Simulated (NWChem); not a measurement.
# C3H8O (1-propanol): HF/3-21G

Wanted: the response to a field of C3H8O (1-propanol). 

Program for the calculation: NWChem 7.3.0.

3 further runs of the same task are left out: 3 set aside as unsound or not needed.

## (1) Starting point

C3H8O: 12 atoms, total charge 0, spin state singlet. SMILES: `CCCO`. The coordinates come from a PBE0-D4/def2-TZVP relaxation. This is one conformer, not always the lowest.

Bond lengths: C1–C2 1.519 Å, C2–C3 1.516 Å, C3–O4 1.412 Å, C1–H5 1.094 Å, C1–H6 1.092 Å, C1–H7 1.093 Å, C2–H8 1.097 Å, C2–H9 1.094 Å, C3–H10 1.101 Å, C3–H11 1.094 Å, O4–H12 0.961 Å. Some angles: C1–C2–C3 112.3°, C2–C3–O4 113.3°, C1–C2–H8 109.7°, C1–C2–H9 110.5°, C3–C2–H8 109.0°, C3–C2–H9 108.6°, C2–C1–H5 111.3°, C2–C1–H6 111.4°, C2–C1–H7 111.1°, C2–C3–H10 109.8°.

## (2) The response to a field at HF/3-21G

Input file sp.nw:

```
start sp
memory total 2200 mb
charge 0

geometry units angstroms noautosym nocenter noautoz
C    -0.969100    1.139200   -0.250500
C    -0.161900    0.113800    0.526800
C     0.802100   -0.651000   -0.358500
O     1.602700   -1.571400    0.351900
H    -1.556100    0.666100   -1.042600
H    -1.662800    1.676100    0.399200
H    -0.316500    1.879500   -0.721400
H    -0.839700   -0.597900    1.015100
H     0.408200    0.599300    1.325000
H     0.247500   -1.152600   -1.166000
H     1.500700    0.042600   -0.835000
H     1.022000   -2.198800    0.790000
end

basis spherical bse
* library 3-21G
end

scf
thresh 1e-08
maxiter 80
print low
end

property
response 1 0
end

task scf property
```

On the command line:

```bash
$ nwchem sp.nw > sp.out
```

Q: Predict the results. Wanted: total energy; mean static polarisability.

**Answer.** As computed:

Level: HF/3-21G.

| quantity | value |
| --- | --- |
| total energy | -192.04120 Eh |
| mean static polarisability | 32.8 bohr³ |

In words: Experiment gives 45.0 bohr³ for the mean polarisability (NIST CCCBDB), so the computed value is 12.2 bohr³ (27 %) too low.

**Sources of the measured values.**

From NIST CCCBDB, for the gas: mean polarisability 45.01 bohr³.

Run time: the NWChem run behind this (12 atoms in its input) took 2.8 s (wall time) on one thread of AMD EPYC 9R45 (Zen 5). The host was shared with other jobs, which can slow a run.
